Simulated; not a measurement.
**CHAl (singlet): correlated methods under varied settings at distance Al1–C2 = 1.483 Å**

What do other methods and options give for CHAl (singlet) at this geometry, and how long do they take?

Method: the settings change from run to run; program: unnamed code, Gaussian basis.

21 further runs of the same task are left out: 1 for a known fault of the program, 18 that didn't finish, 2 set aside as unsound or not needed.

### 1 What is computed

The geometry derives from a PBE0/def2-TZVP stationary point (not a proven minimum). One bond is set to the value named and the two fragments are kept rigid.

3 atoms, charge 0, spin multiplicity 1.

Atoms are counted from 1 here; the program's logs count them from 0.

Bond lengths: Al1–C2 1.483 Å, C2–H3 1.096 Å. Angles: Al1–C2–H3 134.6°.

### 2 BCCD(T) on UHF/6-31G

in.yaml

```yaml
crystal:
  periodic: [false, false, false]
  atoms:
    - {symbol: Al, position_ang: [0.000000, 0.023432, 0.501885]}
    - {symbol: C, position_ang: [0.000000, -0.103664, -0.975659]}
    - {symbol: H, position_ang: [0.000000, 0.608032, -1.808910]}
basis:
  gaussian: {orbitals: 6-31G}
magnetization: {spin_polarized: true, initial_magnetization: 0}
correlation: {method: bccd_t, electrons: outside_noble_gas}
```

The run is started by

```
dft run in.yaml --threads 1 --pin off --events-out ev --progress --plain --max-ram 2393MiB
```

The log of the run:

```text
Functional definition: HF
  name "HF"
  cite "Fock, Z. Phys. 61, 126 (1930) doi:10.1007/BF01340294"
  parent pbe
  exchange = exact_x
  correlation = 0
300 factors; integrals over basis functions are off by at most 2.6e-4 eV
mean field evaluation 1: about -7614.0458 eV, gradient 2.7e1 eV
mean field evaluation 2: about -7614.0524 eV, gradient 2.7e1 eV
mean field evaluation 4: about -7619.5177 eV, gradient 2.5e0 eV
mean field evaluation 8: about -7619.9451 eV, gradient 6.0e-2 eV
mean field evaluation 16: about -7620.1235 eV, gradient 1.1e0 eV
mean field evaluation 32: about -7620.9037 eV, gradient 2.0e-1 eV
mean field evaluation 64: about -7619.9449 eV, gradient 2.4e-4 eV
mean field evaluation 96: about -7619.4046 eV, gradient 8.4e0 eV
mean field evaluation 128: about -7620.9050 eV, gradient 1.2e-1 eV
mean field evaluation 160: about -7621.2596 eV, gradient 1.2e0 eV
mean field evaluation 192: about -7621.2906 eV, gradient 1.3e0 eV
mean field evaluation 224: about -7620.9029 eV, gradient 2.9e-2 eV
mean field evaluation 256: about -7620.8165 eV, gradient 2.3e0 eV
mean field evaluation 288: about -7620.8342 eV, gradient 4.5e-2 eV
mean field evaluation 320: about -7613.9161 eV, gradient 1.2e1 eV
mean field evaluation 352: about -7620.9022 eV, gradient 4.4e-3 eV
mean field evaluation 384: about -7618.8103 eV, gradient 8.4e-4 eV
mean field evaluation 416: about -7620.9710 eV, gradient 5.7e-1 eV
mean field evaluation 448: about -7616.9073 eV, gradient 9.6e0 eV
mean field evaluation 480: about -7620.8979 eV, gradient 1.0e-1 eV
mean field evaluation 512: about -7617.3650 eV, gradient 2.6e-2 eV
mean field evaluation 544: about -7614.3389 eV, gradient 9.7e0 eV
mean field evaluation 576: about -7620.2190 eV, gradient 7.8e-1 eV
mean field evaluation 608: about -7619.9719 eV, gradient 1.6e0 eV
mean field evaluation 640: about -7620.2411 eV, gradient 8.7e-1 eV
mean field evaluation 672: about -7618.8056 eV, gradient 6.8e-1 eV
mean field evaluation 704: about -7616.6023 eV, gradient 2.6e0 eV
mean field evaluation 736: about -7617.9096 eV, gradient 6.3e0 eV
mean field evaluation 768: about -7615.4166 eV, gradient 4.0e-2 eV
mean field evaluation 800: about -7614.4645 eV, gradient 1.6e0 eV
mean field evaluation 832: about -7615.3985 eV, gradient 7.2e-3 eV
mean field evaluation 864: about -7615.6377 eV, gradient 4.2e0 eV
mean field evaluation 896: about -7615.7326 eV, gradient 3.1e0 eV
mean field evaluation 928: about -7620.8880 eV, gradient 2.7e-2 eV
mean field evaluation 960: about -7620.9189 eV, gradient 1.1e0 eV
mean field evaluation 992: about -7616.0583 eV, gradient 7.8e0 eV
mean field evaluation 1024: about -7611.8191 eV, gradient 1.3e1 eV
mean field evaluation 1056: about -7620.1144 eV, gradient 8.4e-1 eV
mean field evaluation 1088: about -7620.9021 eV, gradient 2.3e-4 eV
mean field -7621.33478911 eV, -280.0788875734 hartree, gradient 1.4e-6 eV, S^2 1.238617; 22 other end points of the search recorded, 0 dependent functions left out
determinant -7621.33478911 eV, -280.0788875734 hartree, with singles and doubles -7624.33190568 eV, -280.1890295761 hartree
determinant -7620.98744912 eV, -280.0661230645 hartree, with singles and doubles -7624.06084740 eV, -280.1790683678 hartree
determinant -7620.90640088 eV, -280.0631445963 hartree, with singles and doubles -7624.25552018 eV, -280.1862224606 hartree
determinant -7620.90213482 eV, -280.0629878217 hartree, with singles and doubles -7624.27385366 eV, -280.1868962037 hartree
determinant -7620.89800439 eV, -280.0628360311 hartree, with singles and doubles -7624.28171256 eV, -280.1871850128 hartree
determinant -7620.88821399 eV, -280.0624762407 hartree, with singles and doubles -7624.14670025 eV, -280.1822234021 hartree
determinant -7620.83357151 eV, -280.0604681663 hartree, with singles and doubles -7624.12895120 eV, -280.1815711362 hartree
determinant -7619.59697843 eV, -280.0150242089 hartree, with singles and doubles -7623.50807392 eV, -280.1587543172 hartree
determinant -7618.81030778 eV, -279.9861145960 hartree, with singles and doubles -7621.99354050 eV, -280.1030962407 hartree
determinant -7618.42816085 eV, -279.9720709551 hartree, with singles and doubles -7622.30954988 eV, -280.1147093712 hartree
determinant -7621.33478911 eV, -280.0788875734 hartree, with singles and doubles -7624.36334636 eV, -280.1901849995 hartree
determinant -7620.98744912 eV, -280.0661230645 hartree, with singles and doubles -7624.12335496 eV, -280.1813654782 hartree
determinant -7620.90640088 eV, -280.0631445963 hartree, with singles and doubles -7624.33240780 eV, -280.1890480284 hartree
determinant -7620.90213482 eV, -280.0629878217 hartree, with singles and doubles -7624.32931849 eV, -280.1889344984 hartree
determinant -7620.89800439 eV, -280.0628360311 hartree, with singles and doubles -7624.34244847 eV, -280.1894170163 hartree
determinant -7620.88821399 eV, -280.0624762407 hartree, with singles and doubles -7624.17553875 eV, -280.1832831971 hartree
determinant -7620.83357151 eV, -280.0604681663 hartree, with singles and doubles -7624.15712791 eV, -280.1826066113 hartree
6 core orbitals not correlated: weight in the atoms' cores, before any rotation towards them, 1.000 or more for the frozen orbitals, at most 0.000 for the correlated occupied ones
reference -7621.33478911 eV, -280.0788875734 hartree; 4, 4 occupied and 14, 14 virtual orbitals, 300 factors
second order -2.25097315 eV of doubles, -0.00000000 eV of singles
cycle   1  -3.01408285 eV  change    1.4e-2 eV  update   4.0e-2
cycle   2  -3.01385131 eV  change    2.3e-4 eV  update   1.4e-2
cycle   3  -2.99692811 eV  change    1.7e-2 eV  update   9.6e-3
cycle   4  -2.98974526 eV  change    7.2e-3 eV  update   5.5e-3
cycle   5  -2.98934426 eV  change    4.0e-4 eV  update   2.9e-3
cycle   6  -2.98957683 eV  change   -2.3e-4 eV  update   1.8e-3
cycle   7  -2.99009287 eV  change   -5.2e-4 eV  update   1.4e-3
cycle   8  -2.98962140 eV  change    4.7e-4 eV  update   1.2e-3
cycle   9  -2.98892713 eV  change    6.9e-4 eV  update   8.9e-4
cycle  10  -2.98846306 eV  change    4.6e-4 eV  update   6.5e-4
cycle  11  -2.98810749 eV  change    3.6e-4 eV  update   4.5e-4
cycle  12  -2.98805220 eV  change    5.5e-5 eV  update   2.8e-4
cycle  13  -2.98820300 eV  change   -1.5e-4 eV  update   1.7e-4
cycle  14  -2.98832478 eV  change   -1.2e-4 eV  update   1.0e-4
cycle  15  -2.98829932 eV  change    2.5e-5 eV  update   6.1e-5
cycle  16  -2.98827937 eV  change    2.0e-5 eV  update   3.4e-5
cycle  17  -2.98828358 eV  change   -4.2e-6 eV  update   1.9e-5
cycle  18  -2.98827266 eV  change    1.1e-5 eV  update   1.2e-5
cycle  19  -2.98826233 eV  change    1.0e-5 eV  update   8.0e-6
cycle  20  -2.98826087 eV  change    1.5e-6 eV  update   4.0e-6
perturbative correction -0.15899796 eV, -0.0058430674 hartree
Total energy: -7624.48204794 eV, -280.1945472021 hartree
```

Wall time 6.5 s (1 thread of Arm Neoverse N1, shared host).

From the report: ⟨S²⟩ of the determinant 1.239 (pure singlet: 0.00); correlation -3.1473 eV; largest double amplitude 0.10. The determinant is far from a pure spin state, so its energy mixes those of several spin states (harmless only where they are near-degenerate, as at dissociation).

### 3 MP2 on RHF/def2-SVPD

in.yaml

```yaml
crystal:
  periodic: [false, false, false]
  atoms:
    - {symbol: Al, position_ang: [0.000000, 0.023432, 0.501885]}
    - {symbol: C, position_ang: [0.000000, -0.103664, -0.975659]}
    - {symbol: H, position_ang: [0.000000, 0.608032, -1.808910]}
basis:
  gaussian: {orbitals: def2-SVPD}
magnetization: {spin_polarized: false}
correlation: {method: mp2, electrons: valence}
```

Same command.

The log of the run:

```text
Functional definition: HF
  name "HF"
  cite "Fock, Z. Phys. 61, 126 (1930) doi:10.1007/BF01340294"
  parent pbe
  exchange = exact_x
  correlation = 0
494 factors; integrals over basis functions are off by at most 1.3e-3 eV
mean field evaluation 1: about -7611.8010 eV, gradient 4.1e1 eV
mean field evaluation 2: about -7611.8089 eV, gradient 4.1e1 eV
mean field evaluation 4: about -7617.8476 eV, gradient 3.6e0 eV
mean field evaluation 8: about -7618.3365 eV, gradient 1.2e-1 eV
mean field evaluation 16: about -7617.2443 eV, gradient 6.9e-2 eV
mean field evaluation 32: about -7617.3647 eV, gradient 1.4e0 eV
mean field evaluation 64: about -7618.3369 eV, gradient 2.1e-6 eV
mean field -7618.33687283 eV, -279.9687161822 hartree, gradient 2.1e-6 eV, S^2 0.000000; 8 other end points of the search recorded, 0 dependent functions left out; unrestricted orbitals would lower it
unrestricted determinant -7619.63328563 eV, -280.0163584741 hartree, S^2 1.0941
6 core orbitals not correlated: weight in the atoms' cores, before any rotation towards them, 1.000 or more for the frozen orbitals, at most 0.000 for the correlated occupied ones
reference -7618.33687283 eV, -279.9687161822 hartree; 4, 4 occupied and 42, 42 virtual orbitals, 494 factors
second order -4.96077187 eV of doubles, -0.00000000 eV of singles
Total energy: -7623.29764470 eV, -280.1510211859 hartree
```

Wall time 1.3 s (1 thread of Arm Neoverse N1, shared host).

(Continued in part 2 of 2.)
